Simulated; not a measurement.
# Si₂H₃+ (triplet): one geometry, many settings

Aim: run Si₂H₃+ (triplet) at one geometry under a spread of methods and options, and see what each costs and gives.

Computed with an electronic-structure code, Gaussian basis. Level: the settings change from run to run.

17 further runs of the same task are left out: 1 for a known fault of the program, 7 that didn't finish, 9 set aside as unsound or not needed.

### Step 1. What is computed

The geometry is a PBE0/def2-TZVP stationary point (not a proven minimum) of the parent state, kept for this charge and spin.

5 atoms, charge 1, spin multiplicity 3.

Atoms are counted from 1 here; the program's logs count them from 0.

Bond lengths: Si1–Si2 2.282 Å, Si1–H3 1.492 Å, Si1–H4 1.491 Å, Si2–H5 1.528 Å. Angles: Si2–Si1–H3 129.4°, Si2–Si1–H4 123.7°, H3–Si1–H4 106.9°, Si1–Si2–H5 86.8°.

### Step 2. MRCISD+Q(relaxed)(4,4)/STO-3G

Input file in.yaml:

```yaml
crystal:
  periodic: [false, false, false]
  atoms:
    - {symbol: Si, position_ang: [0.000000, 0.023519, 1.089742]}
    - {symbol: Si, position_ang: [0.000000, -0.076896, -1.189690]}
    - {symbol: H, position_ang: [0.000000, 1.216633, 1.985750]}
    - {symbol: H, position_ang: [0.000000, -1.180037, 1.969732]}
    - {symbol: H, position_ang: [0.000000, 1.450716, -1.170505]}
basis:
  gaussian: {orbitals: STO-3G}
total_charge: 1
magnetization: {spin_polarized: false, initial_magnetization: 2}
correlation: {method: fic_mrcisd_q_relaxed, electrons: all, active_space: {window: {electrons: 4, orbitals: 4}}}
accuracy: high
```

Launch:

```bash
$ dft run in.yaml --threads 1 --pin off --events-out ev --progress --plain --max-ram 2393MiB
```

Log, shortened:

```text
Functional definition: HF
  name "HF"
  cite "Fock, Z. Phys. 61, 126 (1930) doi:10.1007/BF01340294"
  parent pbe
[...]
364 factors; integrals over basis functions are off by at most 7.1e-9 eV
[...]
mean field -15582.41877407 eV, -572.6433278041 hartree, gradient 8.8e-9 eV, S^2 2.000000; 2 other end points of the search recorded, 0 dependent functions left out
reference -15582.41877407 eV, -572.6433278041 hartree; 16, 14 occupied and 5, 7 virtual orbitals, 364 factors
state -15582.97693378 eV, -572.6638397954 hartree
contracted CI cycle   1: correlation 0.00000000 eV, 0.0000000000 hartree, residual 9.87e0 eV
contracted CI cycle   2: correlation -1.87868809 eV, -0.0690405139 hartree, residual 2.95e0 eV
contracted CI cycle   3: correlation -2.01930059 eV, -0.0742079280 hartree, residual 1.04e0 eV
contracted CI cycle   4: correlation -2.05170313 eV, -0.0753986992 hartree, residual 5.57e-1 eV
contracted CI cycle   5: correlation -2.06041006 eV, -0.0757186732 hartree, residual 2.04e-1 eV
contracted CI cycle   6: correlation -2.06153314 eV, -0.0757599454 hartree, residual 8.26e-2 eV
contracted CI cycle   7: correlation -2.06173851 eV, -0.0757674929 hartree, residual 3.68e-2 eV
contracted CI cycle   8: correlation -2.06178190 eV, -0.0757690872 hartree, residual 1.95e-2 eV
contracted CI cycle   9: correlation -2.06179082 eV, -0.0757694153 hartree, residual 7.41e-3 eV
[...]
contracted CI cycle   3: correlation -2.31706318 eV, -0.0851505012 hartree, residual 8.17e-1 eV
contracted CI cycle   4: correlation -2.33669766 eV, -0.0858720550 hartree, residual 3.66e-1 eV
contracted CI cycle   5: correlation -2.34144632 eV, -0.0860465652 hartree, residual 1.94e-1 eV
contracted CI cycle   6: correlation -2.34241389 eV, -0.0860821227 hartree, residual 7.82e-2 eV
contracted CI cycle   7: correlation -2.34257656 eV, -0.0860881008 hartree, residual 3.23e-2 eV
contracted CI cycle   8: correlation -2.34260328 eV, -0.0860890826 hartree, residual 1.35e-2 eV
contracted CI cycle   9: correlation -2.34260881 eV, -0.0860892857 hartree, residual 6.55e-3 eV
contracted CI cycle  10: correlation -2.34261001 eV, -0.0860893299 hartree, residual 3.00e-3 eV
contracted CI cycle  11: correlation -2.34261020 eV, -0.0860893371 hartree, residual 1.03e-3 eV
contracted CI cycle  12: correlation -2.34261022 eV, -0.0860893378 hartree, residual 3.56e-4 eV
contracted CI cycle  13: correlation -2.34261023 eV, -0.0860893379 hartree, residual 1.42e-4 eV
contracted CI cycle  14: correlation -2.34261023 eV, -0.0860893380 hartree, residual 6.85e-5 eV
contracted CI cycle  15: correlation -2.34261023 eV, -0.0860893380 hartree, residual 3.38e-5 eV
contracted CI cycle  16: correlation -2.34261023 eV, -0.0860893380 hartree, residual 1.23e-5 eV
contracted CI cycle  17: correlation -2.34261023 eV, -0.0860893380 hartree, residual 4.29e-6 eV
state -15582.67104604 eV, -572.6525986282 hartree; corrected -15585.21944243 eV, -572.7462504683 hartree
state -15582.97693378 eV, -572.6638397954 hartree; corrected -15585.23408095 eV, -572.7467884237 hartree
[...]
Total energy: -15585.23408095 eV, -572.7467884237 hartree
```

Wall time 1.9 s (1 thread of Arm Neoverse V1, shared host).

From the report: 18 determinants; active occupations 1.96, 1.00, 1.00, 0.03.

### Step 3. CCSDT on ROHF/STO-3G

Changes to in.yaml since step 2:

```diff
@@ -12,3 +12,3 @@
 magnetization: {spin_polarized: false, initial_magnetization: 2}
-correlation: {method: fic_mrcisd_q_relaxed, electrons: all, active_space: {window: {electrons: 4, orbitals: 4}}}
-accuracy: high
+correlation: {method: ccsdt, electrons: valence}
+output: {forces: true}
```

The command is unchanged.

Log, shortened:

```text
Functional definition: HF
  name "HF"
  cite "Fock, Z. Phys. 61, 126 (1930) doi:10.1007/BF01340294"
  parent pbe
[...]
352 factors; integrals over basis functions are off by at most 2.4e-8 eV
[...]
mean field -15582.41877405 eV, -572.6433278036 hartree, gradient 1.8e-6 eV, S^2 2.000000; 3 other end points of the search recorded, 0 dependent functions left out
[...]
10 core orbitals not correlated: weight in the atoms' cores, before any rotation towards them, 0.999 or more for the frozen orbitals, at most 0.000 for the correlated occupied ones
reference -15582.41877405 eV, -572.6433278036 hartree; 6, 4 occupied and 5, 7 virtual orbitals, 352 factors
second order -1.63466010 eV of doubles, -0.00593522 eV of singles
cycle   1  -2.15626965 eV  change   -5.2e-1 eV  update   7.9e-2
[...]
cycle  19  -2.66110348 eV  change   -9.8e-8 eV  update   3.8e-7
[...]
Total energy: -15585.07987753 eV, -572.7411215526 hartree
Atom 0 at     0.000000     0.023519     1.089742 Å, force    -0.000000    -1.650600     0.587593 eV/Å
Atom 1 at     0.000000    -0.076896    -1.189690 Å, force     0.000000     2.431510     2.339990 eV/Å
Atom 2 at     0.000000     1.216633     1.985750 Å, force    -0.000000    -0.150512    -0.892667 eV/Å
Atom 3 at     0.000000    -1.180037     1.969732 Å, force    -0.000000     0.473903    -0.547353 eV/Å
Atom 4 at     0.000000     1.450716    -1.170505 Å, force    -0.000000    -1.104300    -1.487564 eV/Å
Dipole moment:    -0.000000    -0.104764    -0.149438 e Å
```

It took 1.7 s on 1 thread of Arm Neoverse V1, shared host.

From the report: correlation -2.6611 eV; T1 0.050; largest double amplitude 0.11.

### Step 4. CASSCF(4,3)/6-31G

Changes to in.yaml since step 3:

```diff
@@ -9,6 +9,6 @@
 basis:
-  gaussian: {orbitals: STO-3G}
+  gaussian: {orbitals: 6-31G}
 total_charge: 1
 magnetization: {spin_polarized: false, initial_magnetization: 2}
-correlation: {method: ccsdt, electrons: valence}
-output: {forces: true}
+correlation: {active_space: {window: {electrons: 4, orbitals: 3}, states: [{multiplicity: 3, weights: [0.5, 1, 1]}]}}
+scf: {lower_state_search: light}
```

The command is unchanged.

Log:

```text
Functional definition: HF
  name "HF"
  cite "Fock, Z. Phys. 61, 126 (1930) doi:10.1007/BF01340294"
  parent pbe
  exchange = exact_x
  correlation = 0
681 factors; integrals over basis functions are off by at most 1.4e-7 eV
mean field evaluation 1: about -15758.0790 eV, gradient 8.8e0 eV
mean field evaluation 2: about -15758.0833 eV, gradient 8.8e0 eV
mean field evaluation 4: about -15758.9936 eV, gradient 1.5e0 eV
mean field evaluation 8: about -15759.0999 eV, gradient 2.9e-1 eV
mean field -15759.10276607 eV, -579.1363447494 hartree, gradient 1.9e-6 eV, S^2 2.000000; 0 other end points of the search recorded, 0 dependent functions left out
reference -15759.10276607 eV, -579.1363447494 hartree; 16, 14 occupied and 16, 18 virtual orbitals, 681 factors
state -15758.78449046 eV, -579.1246483367 hartree
state -15755.91101875 eV, -579.0190501990 hartree
state -15755.15138433 eV, -578.9911341489 hartree
Total energy: -15756.18185932 eV, -579.0290034065 hartree
```

Run time: 0.66 s. Hardware: 1 thread of Arm Neoverse V1, shared host.

From the report: 9 determinants; active occupations (of the averaged states) 1.40, 1.40, 1.20.

### Step 5. CASSCF(4,6)/cc-pVDZ

Changes to in.yaml since step 4:

```diff
@@ -9,6 +9,6 @@
 basis:
-  gaussian: {orbitals: 6-31G}
+  gaussian: {orbitals: cc-pVDZ}
 total_charge: 1
 magnetization: {spin_polarized: false, initial_magnetization: 2}
-correlation: {active_space: {window: {electrons: 4, orbitals: 3}, states: [{multiplicity: 3, weights: [0.5, 1, 1]}]}}
-scf: {lower_state_search: light}
+correlation: {active_space: {window: {electrons: 4, orbitals: 6}}}
+output: {forces: true}
```

Same command.

Log, shortened:

```text
Functional definition: HF
  name "HF"
  cite "Fock, Z. Phys. 61, 126 (1930) doi:10.1007/BF01340294"
  parent pbe
[...]
497 factors; integrals over basis functions are off by at most 1.3e-3 eV
[...]
mean field -15761.73772608 eV, -579.2331777440 hartree, gradient 2.0e-6 eV, S^2 2.000000; 0 other end points of the search recorded, 0 dependent functions left out
reference -15761.73772608 eV, -579.2331777440 hartree; 16, 14 occupied and 35, 37 virtual orbitals, 497 factors
state -15762.51160191 eV, -579.2616171562 hartree
the orbitals are reached from a further start. From the first start the search ends at -15762.48863907 eV, -579.2607732874 hartree
[...]
Total energy: -15762.51160191 eV, -579.2616171562 hartree
Atom 0 at     0.000000     0.023519     1.089742 Å, force    -0.000000    -1.350970     1.502798 eV/Å
Atom 1 at     0.000000    -0.076896    -1.189690 Å, force     0.000000     1.798075     0.904236 eV/Å
Atom 2 at     0.000000     1.216633     1.985750 Å, force    -0.000000     0.110132    -0.787229 eV/Å
Atom 3 at     0.000000    -1.180037     1.969732 Å, force     0.000000     0.126245    -0.379305 eV/Å
Atom 4 at     0.000000     1.450716    -1.170505 Å, force     0.000000    -0.683482    -1.240501 eV/Å
Dipole moment:     0.000000    -0.059602    -0.059969 e Å
```

Wall time 3.5 s (1 thread of Arm Neoverse V1, shared host).

From the report: 225 determinants; active occupations 1.95, 1.00, 0.99, 0.03, 0.02, 0.01.

### Step 6. CCSDT(Q)/B on UHF/6-31G

Changes to in.yaml since step 5:

```diff
@@ -9,6 +9,6 @@
 basis:
-  gaussian: {orbitals: cc-pVDZ}
+  gaussian: {orbitals: 6-31G}
 total_charge: 1
-magnetization: {spin_polarized: false, initial_magnetization: 2}
-correlation: {active_space: {window: {electrons: 4, orbitals: 6}}}
-output: {forces: true}
+magnetization: {spin_polarized: true, initial_magnetization: 2}
+correlation: {method: ccsdt_q_b, electrons: outside_noble_gas}
+accuracy: high
```

Launched as before.

Log, shortened:

```text
Functional definition: HF
  name "HF"
  cite "Fock, Z. Phys. 61, 126 (1930) doi:10.1007/BF01340294"
  parent pbe
[...]
712 factors; integrals over basis functions are off by at most 3.5e-9 eV
[...]
mean field -15759.13326710 eV, -579.1374656417 hartree, gradient 1.3e-8 eV, S^2 2.005897; 3 other end points of the search recorded, 0 dependent functions left out
determinant -15759.13326710 eV, -579.1374656417 hartree, with singles and doubles -15762.07661702 eV, -579.2456317561 hartree
determinant -15756.34813697 eV, -579.0351139974 hartree, with singles and doubles -15759.64162412 eV, -579.1561474177 hartree
determinant -15756.18625415 eV, -579.0291649135 hartree, with singles and doubles -15759.16712127 eV, -579.1387097595 hartree
determinant -15755.81600795 eV, -579.0155586164 hartree, with singles and doubles -15759.16042330 eV, -579.1384636138 hartree
10 core orbitals not correlated: weight in the atoms' cores, before any rotation towards them, 1.000 or more for the frozen orbitals, at most 0.000 for the correlated occupied ones
reference -15759.13326710 eV, -579.1374656417 hartree; 6, 4 occupied and 16, 18 virtual orbitals, 712 factors
second order -2.10296277 eV of doubles, -0.00000000 eV of singles
cycle   1  -2.61963119 eV  change   -5.2e-1 eV  update   7.4e-2
[...]
cycle  30  -3.02941915 eV  change   7.7e-11 eV  update  8.9e-10
perturbative correction -0.00410331 eV, -0.0001507939 hartree
Total energy: -15762.16678955 eV, -579.2489455358 hartree
```

Run time: 7 s. Hardware: 1 thread of Arm Neoverse V1, shared host.

From the report: ⟨S²⟩ of the determinant 2.006 (pure triplet: 2.00); correlation -3.0335 eV; T1 0.034; largest double amplitude 0.07.

### Step 7. CCSDTQ/STO-3G

Changes to in.yaml since step 6:

```diff
@@ -9,6 +9,7 @@
 basis:
-  gaussian: {orbitals: 6-31G}
+  gaussian: {orbitals: STO-3G}
 total_charge: 1
-magnetization: {spin_polarized: true, initial_magnetization: 2}
-correlation: {method: ccsdt_q_b, electrons: outside_noble_gas}
-accuracy: high
+magnetization: {spin_polarized: false, initial_magnetization: 2}
+hamiltonian: {xc: {name: r2SCAN}}
+correlation: {method: ccsdtq, electrons: valence}
+scf: {lower_state_search: light}
```

Launched as before.

Log, shortened:

```text
Functional definition: r2SCAN
  name "r2SCAN"
  cite "Furness, Kaplan, Ning, Perdew & Sun, J. Phys. Chem. Lett. 11, 8208 (2020) doi:10.1021/acs.jpclett.0c02405"
  cite "Furness, Kaplan, Ning, Perdew & Sun, J. Phys. Chem. Lett. 11, 9248 (2020) doi:10.1021/acs.jpclett.0c03077"
  parent r2scan
[...]
352 factors; integrals over basis functions are off by at most 2.4e-8 eV
[...]
mean field -15610.17982127 eV, -573.6635274717 hartree, gradient 6.6e-6 eV, S^2 2.000000; 0 other end points of the search recorded, 0 dependent functions left out
[...]
10 core orbitals not correlated: weight in the atoms' cores, before any rotation towards them, 0.999 or more for the frozen orbitals, at most 0.000 for the correlated occupied ones
reference -15582.01148053 eV, -572.6283600427 hartree; 6, 4 occupied and 5, 7 virtual orbitals, 352 factors
second order -1.94555291 eV of doubles, -0.10656131 eV of singles
cycle   1  -2.51295335 eV  change   -6.0e-1 eV  update   7.6e-2
[...]
cycle  18  -2.97231267 eV  change    1.2e-7 eV  update   6.2e-7
WARN: these amplitudes may be one of several solutions (largest doubles amplitude 0.11, level shift 1.49 eV)
Total energy: -15584.98379320 eV, -572.7375905185 hartree
```

Wall time 19 s (1 thread of Arm Neoverse V1, shared host).

From the report: correlation -2.9723 eV; T1 0.020; largest double amplitude 0.11. The orbitals are Kohn-Sham ones, so correlation energy and T1 don't compare with those on Hartree-Fock orbitals. The report flags that the cluster equations may have other roots.

### Step 8. The runs in one table

Where basis and cores are those of an earlier UCCSDT(Q)/cc-pVDZ run (-15767.0037 eV), and the state is the same kind, the miss against it is given. † marks a result that the program doubts.

```csv
level,correlated,functions,energy (eV),from UCCSDT(Q) (meV),time
"MRCISD+Q(relaxed)(4,4)/STO-3G",all,21,-15585.2341,,1.9 s
CCSDT on ROHF/STO-3G,valence,21,-15585.0799,,1.7 s
"CASSCF(4,3)/6-31G (mean of several states)",,32,-15756.1819,,0.66 s
"CASSCF(4,6)/cc-pVDZ",,51,-15762.5116,4492.1,3.5 s
CCSDT(Q)/B on UHF/6-31G,outside noble gas,32,-15762.1668,,7 s
CCSDTQ/STO-3G (on r2SCAN orbitals) †,valence,21,-15584.9838,,19 s
```

### Step 9. Results

| quantity | value |
| --- | --- |
| runs | 6 |
| quickest | CASSCF(4,3)/6-31G (mean of several states), 0.66 s |
| slowest | CCSDTQ/STO-3G (on r2SCAN orbitals) †, 19 s |

In words: Total energies in different bases, with other cores or another treatment of relativity can't be set against each other. CCSDTQ/STO-3G (on r2SCAN orbitals) † took 28 times as long as CASSCF(4,3)/6-31G (mean of several states); the jobs differ in more than the method. Hartree-Fock, CASSCF and CASCI lack dynamic correlation by design.
